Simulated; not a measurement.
# AlCl (quintet): wave-function methods side by side, aug-cc-pVTZ

How much of the correlation energy of AlCl (quintet) does each wave-function method recover here?

Method: aug-cc-pVTZ, core rule «outside noble gas», up to 10 orbitals frozen; program: unnamed code, Gaussian basis.

The runs, in order: UHF; CCSD(T) on ROHF; CCSD(T) on UHF; BCCD(T) on ROHF; CCSDT(Q) on ROHF; CCSDT(Q) on UHF.

11 further runs of the same task are left out: 8 for a known fault of the program, 3 set aside as unsound or not needed.

### 1 The geometry

The geometry is a PBE0/def2-TZVPD stationary point (not a proven minimum) of the parent state, kept for this charge and spin.

2 atoms, charge 0, spin multiplicity 5.

Atoms are counted from 1 here; the program's logs count them from 0.

Bond lengths: Al1–Cl2 2.216 Å.

In the tables R marks a restricted open-shell determinant and U an unrestricted one; energies count from the table's Hartree-Fock row.

### 2 UHF

The input, in.yaml:

```yaml
crystal:
  periodic: [false, false, false]
  atoms:
    - {symbol: Al, position_ang: [0.000000, 0.000000, 0.000000]}
    - {symbol: Cl, position_ang: [0.000000, 0.000000, 2.215900]}
basis:
  gaussian: {orbitals: aug-cc-pVTZ}
magnetization: {spin_polarized: true, initial_magnetization: 4}
hamiltonian: {xc: hf}
output: {orbitals: {seedname: orbitals}}
```

Launch:

```bash
$ dft run in.yaml --threads 1 --pin off --events-out ev --progress --plain --max-ram 2816MiB --backend cpu
```

What it wrote:

```text
Functional definition: HF
  name "HF"
  cite "Fock, Z. Phys. 61, 126 (1930) doi:10.1007/BF01340294"
  parent pbe
  exchange = exact_x
  correlation = 0
843 factors; their error is unknown
mean field evaluation 1: about -19078.6971 eV, gradient 1.5e1 eV
mean field evaluation 2: about -19081.4438 eV, gradient 7.5e0 eV
mean field evaluation 4: about -19082.1603 eV, gradient 1.1e0 eV
mean field evaluation 8: about -19082.1831 eV, gradient 2.9e-2 eV
mean field evaluation 16: about -19078.2423 eV, gradient 1.9e1 eV
mean field evaluation 32: about -19078.2435 eV, gradient 1.8e1 eV
mean field -19082.38354170 eV, -701.2646606534 hartree, gradient 5.4e-6 eV, S^2 6.010617; 0 other end points of the search recorded, 0 dependent functions left out
reference -19082.38354170 eV, -701.2646606534 hartree; 17, 13 occupied and 83, 87 virtual orbitals, 843 factors
Total energy: -19082.38354170 eV, -701.2646606534 hartree
```

It took 2.1 s on 1 thread of AMD EPYC 7R13, shared host; peak memory 0.27 GiB.

From the report: ⟨S²⟩ of the determinant 6.011 (pure quintet: 6.00).

### 3 CCSD(T) on ROHF

The input, in.yaml:

```yaml
crystal:
  periodic: [false, false, false]
  atoms:
    - {symbol: Al, position_ang: [0.000000, 0.000000, 0.000000]}
    - {symbol: Cl, position_ang: [0.000000, 0.000000, 2.215900]}
basis:
  gaussian: {orbitals: aug-cc-pVTZ}
magnetization: {spin_polarized: false, initial_magnetization: 4}
correlation: {method: ccsd_t, electrons: outside_noble_gas}
output: {forces: true}
```

Launch:

```bash
$ dft run in.yaml --threads 2 --pin off --events-out ev --progress --plain --max-ram 16896MiB --backend cuda --devices 0, --max-vram 18GiB
```

What it wrote:

```text
Functional definition: HF
  name "HF"
  cite "Fock, Z. Phys. 61, 126 (1930) doi:10.1007/BF01340294"
  parent pbe
  exchange = exact_x
  correlation = 0
591 factors; integrals over basis functions are off by at most 1.3e-3 eV
mean field evaluation 1: about -19078.9394 eV, gradient 1.5e1 eV
mean field evaluation 2: about -19079.0443 eV, gradient 1.5e1 eV
mean field evaluation 4: about -19082.1441 eV, gradient 2.0e0 eV
mean field evaluation 8: about -19082.2163 eV, gradient 4.6e-1 eV
mean field evaluation 16: about -19082.2187 eV, gradient 7.8e-7 eV
mean field evaluation 32: about -19082.2187 eV, gradient 1.2e-3 eV
mean field evaluation 64: about -19082.2018 eV, gradient 6.3e-1 eV
mean field evaluation 96: about -19080.7910 eV, gradient 7.1e-2 eV
mean field evaluation 128: about -19077.7123 eV, gradient 3.9e0 eV
mean field evaluation 160: about -19076.2476 eV, gradient 1.6e1 eV
mean field evaluation 192: about -19082.2187 eV, gradient 1.8e-3 eV
mean field evaluation 224: about -19080.1872 eV, gradient 8.8e-3 eV
mean field evaluation 256: about -19079.9640 eV, gradient 8.7e-1 eV
mean field evaluation 288: about -19079.9880 eV, gradient 7.2e-3 eV
mean field evaluation 320: about -19078.1318 eV, gradient 1.7e0 eV
mean field evaluation 352: about -19078.7892 eV, gradient 1.9e0 eV
mean field evaluation 384: about -19078.0198 eV, gradient 8.1e0 eV
mean field evaluation 416: about -19078.3510 eV, gradient 6.9e-4 eV
mean field -19082.21872750 eV, -701.2586038434 hartree, gradient 4.2e-6 eV, S^2 6.000000; 8 other end points of the search recorded, 0 dependent functions left out
mean field evaluation 448: about -19082.3843 eV, gradient 4.5e-3 eV
mean field evaluation 480: about -19082.3674 eV, gradient 5.3e-1 eV
determinant -19082.21872750 eV, -701.2586038434 hartree, with singles and doubles -19088.15206301 eV, -701.4766499015 hartree
determinant -19080.79121689 eV, -701.2061437958 hartree, with singles and doubles -19086.76948650 eV, -701.4258411519 hartree
determinant -19080.18721625 eV, -701.1839471819 hartree, with singles and doubles -19086.25410524 eV, -701.4069012398 hartree
determinant -19079.98795165 eV, -701.1766243429 hartree, with singles and doubles -19086.08674589 eV, -701.4007508971 hartree
10 core orbitals not correlated: weight in the atoms' cores, before any rotation towards them, 1.000 or more for the frozen orbitals, at most 0.000 for the correlated occupied ones
reference -19082.21872750 eV, -701.2586038434 hartree; 7, 3 occupied and 83, 87 virtual orbitals, 591 factors
second order -5.07892264 eV of doubles, -0.10393798 eV of singles
cycle   1  -5.90322239 eV  change   -2.6e-1 eV  update   1.6e-2
cycle   2  -5.91291644 eV  change   -9.7e-3 eV  update   5.0e-3
cycle   3  -5.91449952 eV  change   -1.6e-3 eV  update   1.8e-3
cycle   4  -5.91526003 eV  change   -7.6e-4 eV  update   6.9e-4
cycle   5  -5.91542396 eV  change   -1.6e-4 eV  update   2.3e-4
cycle   6  -5.91544734 eV  change   -2.3e-5 eV  update   8.6e-5
cycle   7  -5.91545368 eV  change   -6.3e-6 eV  update   3.0e-5
cycle   8  -5.91545583 eV  change   -2.1e-6 eV  update   1.2e-5
cycle   9  -5.91545654 eV  change   -7.0e-7 eV  update   5.0e-6
cycle  10  -5.91545722 eV  change   -6.8e-7 eV  update   2.2e-6
cycle  11  -5.91545773 eV  change   -5.1e-7 eV  update   9.6e-7
cycle  12  -5.91545773 eV  change   -4.9e-9 eV  update   3.9e-7
perturbative correction -0.21674088 eV, -0.0079650805 hartree
the calculation of the forces begins
Total energy: -19088.35092612 eV, -701.4839579860 hartree
Atom 0 at     0.000000     0.000000     0.000000 Å, force    -0.000000    -0.000000    -2.333604 eV/Å
Atom 1 at     0.000000     0.000000     2.215900 Å, force     0.000000     0.000000     2.333604 eV/Å
Dipole moment:     0.000000    -0.000000     0.664575 e Å
```

It took 4 s on 1 × H100 (card shared with other runs) with 2 threads of AMD EPYC 7R13, shared host; peak host memory 0.97 GiB.

From the report: correlation -6.1322 eV; T1 0.016; largest double amplitude 0.04.

### 4 CCSD(T) on UHF

Edit in.yaml of step 3 so:

```diff
@@ -7,3 +7,3 @@
   gaussian: {orbitals: aug-cc-pVTZ}
-magnetization: {spin_polarized: false, initial_magnetization: 4}
+magnetization: {spin_polarized: true, initial_magnetization: 4}
 correlation: {method: ccsd_t, electrons: outside_noble_gas}
```

Launched as before.

What it wrote:

```text
Functional definition: HF
  name "HF"
  cite "Fock, Z. Phys. 61, 126 (1930) doi:10.1007/BF01340294"
  parent pbe
  exchange = exact_x
  correlation = 0
591 factors; integrals over basis functions are off by at most 1.3e-3 eV
mean field evaluation 1: about -19078.7044 eV, gradient 1.5e1 eV
mean field evaluation 2: about -19078.8461 eV, gradient 1.5e1 eV
mean field evaluation 4: about -19082.1400 eV, gradient 3.1e0 eV
mean field evaluation 8: about -19082.3812 eV, gradient 3.9e-1 eV
mean field evaluation 16: about -19082.3843 eV, gradient 1.1e-5 eV
mean field evaluation 32: about -19082.3843 eV, gradient 1.2e-2 eV
mean field evaluation 64: about -19081.6508 eV, gradient 2.6e0 eV
mean field evaluation 96: about -19082.3843 eV, gradient 2.8e-2 eV
mean field evaluation 128: about -19080.3688 eV, gradient 7.3e-3 eV
mean field evaluation 160: about -19080.0173 eV, gradient 1.1e0 eV
mean field evaluation 192: about -19080.1518 eV, gradient 1.3e-2 eV
mean field evaluation 224: about -19080.0781 eV, gradient 8.0e-1 eV
mean field evaluation 256: about -19077.7610 eV, gradient 3.9e0 eV
mean field evaluation 288: about -19079.1427 eV, gradient 6.3e-1 eV
mean field evaluation 320: about -19078.9207 eV, gradient 5.6e-2 eV
mean field evaluation 352: about -19080.9747 eV, gradient 3.5e-2 eV
mean field evaluation 384: about -19080.3688 eV, gradient 7.3e-3 eV
mean field -19082.38429521 eV, -701.2646883442 hartree, gradient 1.6e-6 eV, S^2 6.010617; 10 other end points of the search recorded, 0 dependent functions left out
determinant -19082.38429521 eV, -701.2646883442 hartree, with singles and doubles -19088.15496653 eV, -701.4767566037 hartree
determinant -19080.97469470 eV, -701.2128864811 hartree, with singles and doubles -19086.77275683 eV, -701.4259613344 hartree
determinant -19080.36882144 eV, -701.1906210495 hartree, with singles and doubles -19086.25628939 eV, -701.4069815060 hartree
determinant -19080.15177071 eV, -701.1826445820 hartree, with singles and doubles -19086.09077922 eV, -701.4008991194 hartree
determinant -19079.08167383 eV, -701.1433192471 hartree, with singles and doubles -19084.81008935 eV, -701.3538346348 hartree
determinant -19078.92105045 eV, -701.1374164469 hartree, with singles and doubles -19084.67085771 eV, -701.3487179664 hartree
10 core orbitals not correlated: weight in the atoms' cores, before any rotation towards them, 1.000 or more for the frozen orbitals, at most 0.000 for the correlated occupied ones
reference -19082.38429521 eV, -701.2646883442 hartree; 7, 3 occupied and 83, 87 virtual orbitals, 591 factors
second order -4.98878967 eV of doubles, -0.00000000 eV of singles
cycle   1  -5.74438626 eV  change   -2.7e-1 eV  update   1.6e-2
cycle   2  -5.75432781 eV  change   -9.9e-3 eV  update   5.1e-3
cycle   3  -5.75621256 eV  change   -1.9e-3 eV  update   1.8e-3
cycle   4  -5.75702340 eV  change   -8.1e-4 eV  update   6.6e-4
cycle   5  -5.75717103 eV  change   -1.5e-4 eV  update   2.3e-4
cycle   6  -5.75718956 eV  change   -1.9e-5 eV  update   7.9e-5
cycle   7  -5.75719457 eV  change   -5.0e-6 eV  update   2.8e-5
cycle   8  -5.75719640 eV  change   -1.8e-6 eV  update   1.1e-5
cycle   9  -5.75719703 eV  change   -6.2e-7 eV  update   4.6e-6
cycle  10  -5.75719793 eV  change   -9.0e-7 eV  update   2.0e-6
cycle  11  -5.75719829 eV  change   -3.6e-7 eV  update   8.7e-7
cycle  12  -5.75719833 eV  change   -3.9e-8 eV  update   3.5e-7
perturbative correction -0.21178361 eV, -0.0077829042 hartree
the calculation of the forces begins
Total energy: -19088.35327715 eV, -701.4840443848 hartree
Atom 0 at     0.000000     0.000000     0.000000 Å, force    -0.000000    -0.000000    -2.333632 eV/Å
Atom 1 at     0.000000     0.000000     2.215900 Å, force     0.000000     0.000000     2.333632 eV/Å
Dipole moment:     0.000000     0.000000     0.664431 e Å
```

It took 16 s on 1 × H100 (card shared with other runs) with 2 threads of AMD EPYC 7R13, shared host; peak host memory 0.97 GiB.

From the report: ⟨S²⟩ of the determinant 6.011 (pure quintet: 6.00); correlation -5.9690 eV; T1 0.012; largest double amplitude 0.04.

(Part 1 of 2 ends here.)
